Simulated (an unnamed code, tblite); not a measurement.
**The cluster Mg₂Te: which spin state is lowest**

Is the singlet the ground state of the cluster Mg₂Te? Other spin states are computed and compared level by level.

Program: unnamed code, Gaussian basis. Level of theory: as each input shows. These are calculated values, not measurements.

Levels to be run: triplet, relaxed (GFN1-xTB, GFN2-xTB, PBE0-D4/def2-TZVP, PBE-D4/def2-TZVP, r2SCAN-D4/def2-TZVP, B2PLYP/def2-TZVP, revPBE-D4/def2-TZVP, BLYP-D4/def2-TZVP, BHLYP-D4/def2-TZVP, HSE06-D4/def2-TZVP, CCSD(T)/def2-TZVPP, MP2/def2-TZVP, RPA/def2-TZVP); quintet, relaxed (GFN1-xTB, GFN2-xTB, PBE0-D4/def2-TZVP, PBE-D4/def2-TZVP, r2SCAN-D4/def2-TZVP, B2PLYP/def2-TZVP, revPBE-D4/def2-TZVP, BLYP-D4/def2-TZVP, BHLYP-D4/def2-TZVP, HSE06-D4/def2-TZVP, CCSD(T)/def2-TZVPP, MP2/def2-TZVP, RPA/def2-TZVP); broken-symmetry singlet, at the geometry of the singlet (PBE0-D4/def2-TZVP, PBE-D4/def2-TZVP, r2SCAN-D4/def2-TZVP); the singlet's energies come from earlier runs.

5 further runs of the same task are left out: 5 set aside as unsound or not needed. Runs told in other sessions of the task aren't counted.

### Step 1. The relaxed structure

The singlet was relaxed beforehand with B3LYP-D4/def2-TZVP. At that level it is the lowest of the isomers that a small search found.

3 atoms, charge 0, spin multiplicity 1.

Atoms are counted from 1 here; the program's logs count them from 0.

Bond lengths: Mg1–Te3 2.677 Å, Mg2–Te3 2.677 Å. Angles: Mg1–Te3–Mg2 62.0°.

Te takes a core potential in the def2 sets. No spin-orbit coupling is included.

### Step 2. Relaxing the triplet

The input, in.yaml:

```yaml
crystal:
  periodic: [false, false, false]
  atoms:
    - {symbol: Mg, position_ang: [0.866986, 1.231059, -0.469331]}
    - {symbol: Mg, position_ang: [-0.942739, -0.784873, -0.991335]}
    - {symbol: Te, position_ang: [0.075754, -0.446186, 1.460665]}
basis:
  gaussian: {orbitals: def2-TZVP}
magnetization: {spin_polarized: true, initial_magnetization: 2}
hamiltonian: {xc: {name: B3LYP}, dispersion: d4}
scf: {lower_state_search: "off"}
output: {orbitals: {seedname: orbitals}}
relax: {f_tol: 0.02, max_steps: 100}
```

Run with:

```console
$ dft run in.yaml --threads 4 --pin off --events-out ev --progress --plain --max-ram 3916MiB
```

The log of the run (excerpt; [...] marks lines left out):

```text
Functional definition: B3LYP
  name "B3LYP"
  cite "Stephens, Devlin, Chabalowski & Frisch, J. Phys. Chem. 98, 11623 (1994) doi:10.1021/j100096a001"
  cite "Becke, Phys. Rev. A 38, 3098 (1988) doi:10.1103/PhysRevA.38.3098"
  cite "Lee, Yang & Parr, Phys. Rev. B 37, 785 (1988) doi:10.1103/PhysRevB.37.785"
  cite "Vosko, Wilk & Nusair, Can. J. Phys. 58, 1200 (1980) doi:10.1139/p80-159"
[...]
999 factors; their error is unknown
[...]
mean field -18186.31202797 eV, -668.3346399029 hartree, gradient 5.1e-6 eV, S^2 2.006986; 0 other end points of the search recorded, 0 dependent functions left out
[...]
reference -18186.31222170 eV, -668.3346470222 hartree; 25, 23 occupied and 89, 91 virtual orbitals, 999 factors
[...]
relax step   6: F+E_penalty+E_count = -18186.92828322 eV  Δ(F+E_penalty+E_count) = -3.023e-3 eV  max|allowed force component| = 7.565e-3 eV/Å  Δτ_max = 0.0451 Å  (23 SCF iters, accepted)
Total energy: -18186.92848445 eV, -668.3572942606 hartree
Atom 0 at     1.242628     1.597108    -0.218894 Å, force    -0.004322    -0.006188     0.002479 eV/Å
Atom 1 at    -1.303409    -1.239047    -0.953248 Å, force     0.004715     0.003878     0.005086 eV/Å
Atom 2 at     0.060782    -0.358062     1.172140 Å, force    -0.000393     0.002310    -0.007565 eV/Å
Dipole moment:    -0.025231     0.148633    -0.486562 e Å
Checks for a lower state left out: stability, starts, cluster_reference, orbital_swaps, neighbouring_geometries, increment
```

Wall time 9 s (4 threads of Arm Neoverse V2, shared host).

Along the way:

| step | energy from step 1 (eV) | largest force component (eV/Å) |
| --- | --- | --- |
| 1 | 0.0000 | 0.7737 |
| 2 | -0.2253 | 0.3280 |
| 3 | -0.3656 | 0.4412 |
| 4 | -0.4816 | 0.2933 |
| 5 | -0.4910 | 0.1336 |
| 6 | -0.4940 | 0.0076 |

Close pairs (by a distance rule), those that changed most:

| bond | before (Å) | after (Å) | change (Å) |
| --- | --- | --- | --- |
| Mg1–Mg2 | 2.759 | 3.881 | +1.123 |
| Mg2–Te3 | 2.677 | 2.675 | -0.002 |
| Mg1–Te3 | 2.677 | 2.675 | -0.002 |

### Step 3. Triplet, GFN1-xTB

Tight binding, by tblite at 300 K electronic temperature and without a spin-polarisation term:

```python
tblite.interface.Calculator('GFN1-xTB', numbers, positions, charge=0, uhf=2).singlepoint()
```

Energy -142.1930 eV.

### Step 4. Triplet, GFN2-xTB

Tight binding, by tblite at 300 K electronic temperature and without a spin-polarisation term:

```python
tblite.interface.Calculator('GFN2-xTB', numbers, positions, charge=0, uhf=2).singlepoint()
```

Energy -111.1475 eV.

### Step 5. Triplet, PBE0-D4/def2-TZVP

start.molden holds the orbitals of an earlier run on this state, given as this run's starting guess.

The input, in.yaml:

```yaml
crystal:
  periodic: [false, false, false]
  atoms:
    - {symbol: Mg, position_ang: [1.242628, 1.597108, -0.218894]}
    - {symbol: Mg, position_ang: [-1.303409, -1.239047, -0.953248]}
    - {symbol: Te, position_ang: [0.060782, -0.358062, 1.172140]}
basis:
  gaussian: {orbitals: def2-TZVP, initial_orbitals: start.molden}
magnetization: {spin_polarized: true, initial_magnetization: 2}
hamiltonian: {xc: pbe0, dispersion: d4}
output: {orbitals: {seedname: orbitals}}
```

Launched as before.

The log of the run (excerpt; [...] marks lines left out):

```text
Functional definition: PBE0
  name "PBE0"
  cite "Adamo & Barone, J. Chem. Phys. 110, 6158 (1999) doi:10.1063/1.478522"
  cite "Perdew, Burke & Ernzerhof, Phys. Rev. Lett. 77, 3865 (1996) doi:10.1103/PhysRevLett.77.3865"
  parent pbe
[...]
1014 factors; their error is unknown
[...]
mean field -18177.87155131 eV, -668.0244581068 hartree, gradient 2.1e-5 eV, S^2 2.006402; 1 other end points of the search recorded, 0 dependent functions left out
reference -18177.87157982 eV, -668.0244591546 hartree; 25, 23 occupied and 89, 91 virtual orbitals, 1014 factors
Total energy: -18177.99914436 eV, -668.0291470647 hartree
```

Wall time 2.4 s (4 threads of Arm Neoverse V2, shared host).

Report: HOMO -4.96 eV, LUMO -2.74 eV (over both spins); ⟨S²⟩ 2.006 (pure: 2.00).

### Step 6. Triplet, PBE-D4/def2-TZVP

in.yaml, as its differences from that of step 5:

```diff
@@ -9,3 +9,4 @@
 magnetization: {spin_polarized: true, initial_magnetization: 2}
-hamiltonian: {xc: pbe0, dispersion: d4}
+hamiltonian: {xc: pbe, dispersion: d4}
+scf: {omitted_lower_state_checks: [starts]}
 output: {orbitals: {seedname: orbitals}}
```

Same command.

The log of the run (excerpt; [...] marks lines left out):

```text
Functional definition: PBE
  name "PBE"
  cite "Perdew, Burke & Ernzerhof, Phys. Rev. Lett. 77, 3865 (1996) doi:10.1103/PhysRevLett.77.3865"
  parent pbe
[...]
962 factors; their error is unknown
[...]
mean field -18176.31766686 eV, -667.9673539064 hartree, gradient 3.9e-5 eV, S^2 2.003561; 0 other end points of the search recorded, 0 dependent functions left out
reference -18176.31770484 eV, -667.9673553023 hartree; 25, 23 occupied and 89, 91 virtual orbitals, 962 factors
Total energy: -18176.46571985 eV, -667.9727947534 hartree
Checks for a lower state left out: starts
```

Run time: 1.4 s. Hardware: 4 threads of Arm Neoverse V2, shared host.

Report: HOMO -4.18 eV, LUMO -3.41 eV (over both spins); ⟨S²⟩ 2.004 (pure: 2.00).

### Step 7. Triplet, r2SCAN-D4/def2-TZVP

in.yaml, as its differences from that of step 6:

```diff
@@ -9,3 +9,3 @@
 magnetization: {spin_polarized: true, initial_magnetization: 2}
-hamiltonian: {xc: pbe, dispersion: d4}
+hamiltonian: {xc: r2scan, dispersion: d4}
 scf: {omitted_lower_state_checks: [starts]}
```

Launched as before.

The log of the run (excerpt; [...] marks lines left out):

```text
Functional definition: r2SCAN
  name "r2SCAN"
  cite "Furness, Kaplan, Ning, Perdew & Sun, J. Phys. Chem. Lett. 11, 8208 (2020) doi:10.1021/acs.jpclett.0c02405"
  cite "Furness, Kaplan, Ning, Perdew & Sun, J. Phys. Chem. Lett. 11, 9248 (2020) doi:10.1021/acs.jpclett.0c03077"
  parent r2scan
[...]
962 factors; their error is unknown
[...]
mean field -18184.71446562 eV, -668.2759305695 hartree, gradient 1.2e-5 eV, S^2 2.008827; 0 other end points of the search recorded, 0 dependent functions left out
reference -18184.71448666 eV, -668.2759313426 hartree; 25, 23 occupied and 89, 91 virtual orbitals, 962 factors
Total energy: -18184.74111669 eV, -668.2769099783 hartree
Checks for a lower state left out: starts
```

Wall time 3.5 s (4 threads of Arm Neoverse V2, shared host).

Report: HOMO -4.40 eV, LUMO -3.03 eV (over both spins); ⟨S²⟩ 2.009 (pure: 2.00).

### Step 8. Triplet, B2PLYP/def2-TZVP

in.yaml, as its differences from that of step 7:

```diff
@@ -9,4 +9,3 @@
 magnetization: {spin_polarized: true, initial_magnetization: 2}
-hamiltonian: {xc: r2scan, dispersion: d4}
+hamiltonian: {xc: {name: B2PLYP}}
 scf: {omitted_lower_state_checks: [starts]}
-output: {orbitals: {seedname: orbitals}}
```

The command is unchanged.

The log of the run (excerpt; [...] marks lines left out):

```text
Functional definition: B2PLYP
  name "B2PLYP"
  cite "Grimme, J. Chem. Phys. 124, 034108 (2006) doi:10.1063/1.2148954"
  cite "Becke, Phys. Rev. A 38, 3098 (1988) doi:10.1103/PhysRevA.38.3098"
  cite "Lee, Yang & Parr, Phys. Rev. B 37, 785 (1988) doi:10.1103/PhysRevB.37.785"
[...]
1040 factors; integrals over basis functions are off by at most 3.9e-4 eV
[...]
mean field -18167.92623346 eV, -667.6589744169 hartree, gradient 1.8e-6 eV, S^2 2.010884; 0 other end points of the search recorded, 0 dependent functions left out
6 core orbitals not correlated: weight in the atoms' cores, before any rotation towards them, 1.000 or more for the frozen orbitals, at most 0.000 for the correlated occupied ones
reference -18167.92635985 eV, -667.6589790617 hartree; 19, 17 occupied and 89, 91 virtual orbitals, 1040 factors
second order -25.46844034 eV of doubles, -0.00000000 eV of singles
Total energy: -18174.80283874 eV, -667.9116849999 hartree
Checks for a lower state left out: starts
```

It took 2.6 s on 4 threads of Arm Neoverse V2, shared host.

⟨S²⟩ 2.011 (pure: 2.00).

### Step 9. Triplet, revPBE-D4/def2-TZVP

in.yaml, as its differences from that of step 8:

```diff
@@ -9,3 +9,4 @@
 magnetization: {spin_polarized: true, initial_magnetization: 2}
-hamiltonian: {xc: {name: B2PLYP}}
+hamiltonian: {xc: {name: revPBE}, dispersion: d4}
 scf: {omitted_lower_state_checks: [starts]}
+output: {orbitals: {seedname: orbitals}}
```

Launched as before.

The log of the run (excerpt; [...] marks lines left out):

```text
Functional definition: revPBE
  name "revPBE"
  cite "Zhang & Yang, Phys. Rev. Lett. 80, 890 (1998) doi:10.1103/PhysRevLett.80.890"
  cite "Perdew, Burke & Ernzerhof, Phys. Rev. Lett. 77, 3865 (1996) doi:10.1103/PhysRevLett.77.3865"
[...]
962 factors; their error is unknown
[...]
mean field -18182.04039715 eV, -668.1776603656 hartree, gradient 8.6e-6 eV, S^2 2.004069; 0 other end points of the search recorded, 0 dependent functions left out
reference -18182.04044411 eV, -668.1776620914 hartree; 25, 23 occupied and 89, 91 virtual orbitals, 962 factors
Total energy: -18182.30963678 eV, -668.1875547397 hartree
Checks for a lower state left out: starts
```

Run time: 1.2 s. Hardware: 4 threads of Arm Neoverse V2, shared host.

Report: HOMO -4.16 eV, LUMO -3.31 eV (over both spins); ⟨S²⟩ 2.004 (pure: 2.00).

### Step 10. Triplet, BLYP-D4/def2-TZVP

in.yaml, as its differences from that of step 9:

```diff
@@ -9,3 +9,3 @@
 magnetization: {spin_polarized: true, initial_magnetization: 2}
-hamiltonian: {xc: {name: revPBE}, dispersion: d4}
+hamiltonian: {xc: {name: BLYP}, dispersion: d4}
 scf: {omitted_lower_state_checks: [starts]}
```

Launched as before.

The log of the run (excerpt; [...] marks lines left out):

```text
Functional definition: BLYP
  name "BLYP"
  cite "Becke, Phys. Rev. A 38, 3098 (1988) doi:10.1103/PhysRevA.38.3098"
  cite "Lee, Yang & Parr, Phys. Rev. B 37, 785 (1988) doi:10.1103/PhysRevB.37.785"
[...]
962 factors; their error is unknown
[...]
mean field -18182.05219486 eV, -668.1780939237 hartree, gradient 4.8e-5 eV, S^2 2.003142; 0 other end points of the search recorded, 0 dependent functions left out
reference -18182.05246313 eV, -668.1781037821 hartree; 25, 23 occupied and 89, 91 virtual orbitals, 962 factors
Total energy: -18182.35243438 eV, -668.1891275225 hartree
Checks for a lower state left out: starts
```

It took 1.4 s on 4 threads of Arm Neoverse V2, shared host.

Report: HOMO -3.95 eV, LUMO -3.38 eV (over both spins); ⟨S²⟩ 2.003 (pure: 2.00).

### Step 11. Triplet, BHLYP-D4/def2-TZVP

in.yaml, as its differences from that of step 10:

```diff
@@ -9,3 +9,3 @@
 magnetization: {spin_polarized: true, initial_magnetization: 2}
-hamiltonian: {xc: {name: BLYP}, dispersion: d4}
+hamiltonian: {xc: {name: BHLYP}, dispersion: d4}
 scf: {omitted_lower_state_checks: [starts]}
```

Launched as before.

The log of the run (excerpt; [...] marks lines left out):

```text
Functional definition: BHLYP
  name "BHLYP"
  cite "Becke, J. Chem. Phys. 98, 1372 (1993) doi:10.1063/1.464304"
  cite "Becke, Phys. Rev. A 38, 3098 (1988) doi:10.1103/PhysRevA.38.3098"
  cite "Lee, Yang & Parr, Phys. Rev. B 37, 785 (1988) doi:10.1103/PhysRevB.37.785"
[...]
1040 factors; integrals over basis functions are off by at most 3.9e-4 eV
[...]
mean field -18181.72147917 eV, -668.1659403460 hartree, gradient 3.1e-5 eV, S^2 2.010020; 0 other end points of the search recorded, 0 dependent functions left out
reference -18181.72161423 eV, -668.1659453092 hartree; 25, 23 occupied and 89, 91 virtual orbitals, 1040 factors
Total energy: -18182.01294573 eV, -668.1766515444 hartree
Checks for a lower state left out: starts
```

Wall time 2.1 s (4 threads of Arm Neoverse V2, shared host).

From the report: HOMO -5.53 eV, LUMO -2.19 eV (over both spins); ⟨S²⟩ 2.010 (pure: 2.00).

### Step 12. Triplet, HSE06-D4/def2-TZVP

in.yaml, as its differences from that of step 11:

```diff
@@ -9,3 +9,3 @@
 magnetization: {spin_polarized: true, initial_magnetization: 2}
-hamiltonian: {xc: {name: BHLYP}, dispersion: d4}
+hamiltonian: {xc: hse06, dispersion: d4}
 scf: {omitted_lower_state_checks: [starts]}
```

The command is unchanged.

The log of the run (excerpt; [...] marks lines left out):

```text
Functional definition: HSE06
  name "HSE06"
  cite "Heyd, Scuseria & Ernzerhof, J. Chem. Phys. 118, 8207 (2003) doi:10.1063/1.1564060"
  cite "Krukau, Vydrov, Izmaylov & Scuseria, J. Chem. Phys. 125, 224106 (2006) doi:10.1063/1.2404663"
  cite "Heyd & Scuseria, J. Chem. Phys. 120, 7274 (2004) doi:10.1063/1.1668634"
  cite "Ernzerhof & Perdew, J. Chem. Phys. 109, 3313 (1998) doi:10.1063/1.476928"
[...]
1014 factors; their error is unknown
79 factors; integrals over basis functions are off by at most 4.8e-6 eV
[...]
mean field -18177.53779896 eV, -668.0121929342 hartree, gradient 8.8e-6 eV, S^2 2.005991; 0 other end points of the search recorded, 0 dependent functions left out
reference -18177.53783697 eV, -668.0121943310 hartree; 25, 23 occupied and 89, 91 virtual orbitals, 1014 factors
Total energy: -18177.66277652 eV, -668.0167857746 hartree
Checks for a lower state left out: starts
```

It took 2 s on 4 threads of Arm Neoverse V2, shared host.

HOMO -4.58 eV, LUMO -3.09 eV (over both spins); ⟨S²⟩ 2.006 (pure: 2.00).

### Step 13. Triplet, CCSD(T)/def2-TZVPP

The input, in.yaml:

```yaml
crystal:
  periodic: [false, false, false]
  atoms:
    - {symbol: Mg, position_ang: [1.242628, 1.597108, -0.218894]}
    - {symbol: Mg, position_ang: [-1.303409, -1.239047, -0.953248]}
    - {symbol: Te, position_ang: [0.060782, -0.358062, 1.172140]}
basis:
  gaussian: {orbitals: def2-TZVPP, initial_orbitals: start.molden}
magnetization: {spin_polarized: true, initial_magnetization: 2}
correlation: {method: ccsd_t}
scf: {omitted_lower_state_checks: [starts, cluster_reference]}
output: {orbitals: {seedname: orbitals}}
```

The command is unchanged.

The log of the run (excerpt; [...] marks lines left out):

```text
Functional definition: HF
  name "HF"
  cite "Fock, Z. Phys. 61, 126 (1930) doi:10.1007/BF01340294"
  parent pbe
[...]
1040 factors; integrals over basis functions are off by at most 3.9e-4 eV
[...]
mean field -18130.78250053 eV, -666.2939674088 hartree, gradient 3.1e-6 eV, S^2 2.014207; 0 other end points of the search recorded, 0 dependent functions left out
[...]
reference -18130.78250053 eV, -666.2939674088 hartree; 19, 17 occupied and 89, 91 virtual orbitals, 1040 factors
second order -22.17168663 eV of doubles, -0.00000000 eV of singles
cycle   1  -21.43427790 eV  change    7.4e-1 eV  update   8.6e-2
[...]
cycle  11  -21.87843549 eV  change   -4.1e-5 eV  update   1.4e-5
perturbative correction -0.46105604 eV, -0.0169434970 hartree
Total energy: -18153.12199206 eV, -667.1149285801 hartree
Checks for a lower state left out: starts, cluster_reference
```

Wall time 12 s (4 threads of Arm Neoverse V2, shared host); peak memory 1 GiB.

Hartree-Fock HOMO -6.91 eV, LUMO -0.05 eV (over both spins); ⟨S²⟩ 2.014 (pure: 2.00); T1 0.013.

(Part 1 of 3 ends here.)
